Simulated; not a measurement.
## Si₂N₂O, first-principles data

Si$_{2}$N$_{2}$O:
```xyz
10
Lattice="4.4607 -2.7586 0.0000 4.4607 2.7586 0.0000 0.0000 0.0000 4.8651" Properties=species:S:1:pos:R:3 pbc="T T T"
Si     1.5754     0.8326     1.3189
Si     7.3460    -0.8326     3.7514
Si     7.3460     0.8326     1.3189
Si     1.5754    -0.8326     3.7514
N      1.9461     0.6844     2.9982
N      6.9753    -0.6844     0.5656
N      6.9753     0.6844     2.9982
N      1.9461    -0.6844     0.5656
O      4.4607    -1.5875     1.0608
O      4.4607     1.5875     3.4933
```

Space group Cmc2_1 (No. 36); conventional cell a = 8.9215 Å, b = 5.5172 Å, c = 4.8651 Å, α = 90.00°, β = 90.00°, γ = 90.00°.

Method: plane-wave PAW PBEsol. Structure relaxed to zero pressure with the same functional. Other levels are named where they apply.

### Cell and energy

* **Volume per atom**: 11.97 Å³
* **Density**: 2.78 g/cm³
* **Formation energy from the elements (no fitted shifts)**: -1.71 eV/atom

### Electronic structure

- Band gap = 4.94 eV (direct)
- Valence-band maximum = at Γ
- Conduction-band minimum = at Γ
- Electron effective mass = 0.43, 0.46, 0.49 mₑ (principal values)
- Hole effective mass = 1.7, 2.6, 3.4 mₑ (principal values)
- HSE06 gap on the PBEsol cell = 6.54 eV

### Mechanics

* **Elastic constants (relaxed ions, GPa)**: C11 = 296, C22 = 228, C33 = 307, C12 = 72.7, C13 = 47.0, C23 = 31.6, C44 = 131, C55 = 57.4, C66 = 72.8
* **Mechanical stability**: stable (all eigenvalues of C positive)
* **Hill bulk and shear moduli**: 125 and 92.6 GPa
* **Young's modulus**: 223 GPa
* **Poisson's ratio**: 0.20
* **Debye temperature from the elastic constants**: 829 K
* **Piezoelectric stress constants (proper, relaxed ions, C/m²)**: e15 = -0.18, e24 = -0.15, e31 = -0.24, e32 = -0.13, e33 = 0.37

### Dielectric response

Electronic dielectric constant ε∞ (DFPT): 3.18 (xx), 3.44 (yy), 3.59 (zz)
Born charges (a third of the trace): Si +3.34, N -2.34, O -1.99 e
Largest static χ(2) component: 2.2 pm/V

Measured values beside these (the calculation is for a static lattice, so differences also hold thermal and zero-point effects unless the basis says static lattice):

| quantity | measured | PBEsol | basis and source |
|---|---|---|---|
| gap (eV) | 5.40 | 4.94; HSE06 6.54 | optical gap; temperature not stated; as given in arXiv:2009.06932 |
| ΔH_f (eV/atom) | -1.96 | -1.71 | room temperature; 298 K; as given in McBride, Gordon, Reno, NASA TM-4513 (1993) |

The workflow started from a Materials Project entry (that database holds measured and hypothetical structures alike); the Crystallography Open Database files this formula in space group No. 36, but the cells were not matched. Its standing as an ambient phase is unchecked. The PBEsol relaxation kept the symmetry of its start; whether a distortion lowers the energy is not shown. Signs of piezoelectric constants follow the polarity of the cell as given. The references are the lowest solids computed at this level, not always the standard phases (solids in place of the gases).

Potentials: the earlier of the program's two PAW sets. The files were generated under PBE; for other functionals the program regenerates the frozen cores, and for LDA and PBEsol the local potential too.
